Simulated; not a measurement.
# SiH2 (triplet): inputs that go wrong at distance Si1–H2 = 1.188 Å

2 inputs are run for SiH2 (triplet) as typed; the log has to tell whether the result can be used and what must change.

Computed with an electronic-structure code, Gaussian basis. Level: the settings change from run to run.

17 further runs of the same task are left out: 14 that didn't finish, 3 set aside as unsound or not needed.

## Step 1: What is computed

The geometry derives from a PBE0/def2-TZVP stationary point (not a proven minimum). One bond is set to the value named and the two fragments are kept rigid.

3 atoms, charge 0, spin multiplicity 3.

Atoms are counted from 1 here; the program's logs count them from 0.

Bond lengths: Si1–H2 1.188 Å, Si1–H3 1.486 Å. Angles: H2–Si1–H3 118.7°.

Coordinates:

```xyz
3

Si    0.0000   -0.0457   -0.0086
H     0.0000    0.5601   -1.0306
H     0.0000    0.7120    1.2698
```

## Step 2: Input 1

in.yaml

```yaml
crystal:
  periodic: [false, false, false]
  atoms:
    - {symbol: Si, position_ang: [0.000000, -0.045652, -0.008585]}
    - {symbol: H, position_ang: [0.000000, 0.560052, -1.030577]}
    - {symbol: H, position_ang: [0.000000, 0.712000, 1.269789]}
basis:
  gaussian: {orbitals: cc-pVDZ}
magnetization: {spin_polarized: false, initial_magnetization: 2}
correlation: {active_space: {window: {electrons: 5, orbitals: 4}}}
```

On the command line:

```
$ dft run in.yaml --threads 1 --pin off --events-out ev --progress --plain --max-ram 2393MiB
```

The program printed:

```text
Functional definition: HF
  name "HF"
  cite "Fock, Z. Phys. 61, 126 (1930) doi:10.1007/BF01340294"
  parent pbe
  exchange = exact_x
  correlation = 0
271 factors; integrals over basis functions are off by at most 1.1e-3 eV
mean field evaluation 1: about -7889.5961 eV, gradient 8.1e0 eV
mean field evaluation 2: about -7889.5974 eV, gradient 8.1e0 eV
mean field evaluation 4: about -7890.2731 eV, gradient 5.1e-1 eV
mean field evaluation 8: about -7890.2771 eV, gradient 4.1e-4 eV
mean field -7890.27708419 eV, -289.9623346220 hartree, gradient 2.7e-6 eV, S^2 2.000000; 0 other end points of the search recorded, 0 dependent functions left out
reference -7890.27708419 eV, -289.9623346220 hartree; 9, 7 occupied and 19, 21 virtual orbitals, 271 factors
Error: 5 electrons in 4 orbitals form no window around the highest filled level of the reference
```

Run time: 0.12 s. Hardware: 1 thread of Arm Neoverse V2, shared host.

What is wrong: The run stopped with an error. The active window can't be built from these electrons and orbitals. To mend it, choose counts that fit the spin, the electrons and the basis.

## Step 3: Input 2

in.yaml

```yaml
crystal:
  periodic: [false, false, false]
  atoms:
    - {symbol: Si, position_ang: [0.000000, -0.045652, -0.008585]}
    - {symbol: H, position_ang: [0.000000, 0.560052, -1.030577]}
    - {symbol: H, position_ang: [0.000000, 0.712000, 1.269789]}
basis:
  gaussian: {orbitals: def2-SVP}
magnetization: {spin_polarized: false, initial_magnetization: 2}
hamiltonian: {xc: pbe}
correlation: {method: sc_nevpt2, electrons: outside_noble_gas, active_space: {window: {electrons: 4, orbitals: 4}}}
accuracy: high
```

Same command.

The program printed:

```text
Error: invalid value for `correlation.active_space`: it starts from restricted Hartree–Fock orbitals; set hamiltonian.xc: hf without magnetization.spin_polarized
```

Run time: 0.03 s. Hardware: 1 thread of Arm Neoverse V2, shared host.

What is wrong: The run was refused. An active space is asked on a functional's orbitals. Fix: start from Hartree-Fock.

## Step 4: How the runs ended

```csv
input,level,ended,cause,time
1,"CASSCF(5,4)/cc-pVDZ",stopped by an error,the active window can't be built from these electrons and orbitals,0.12 s
2,"NEVPT2(4,4)/def2-SVP",refused,an active space is asked on a functional's orbitals,0.03 s
```

1 stopped by an error, 1 refused.
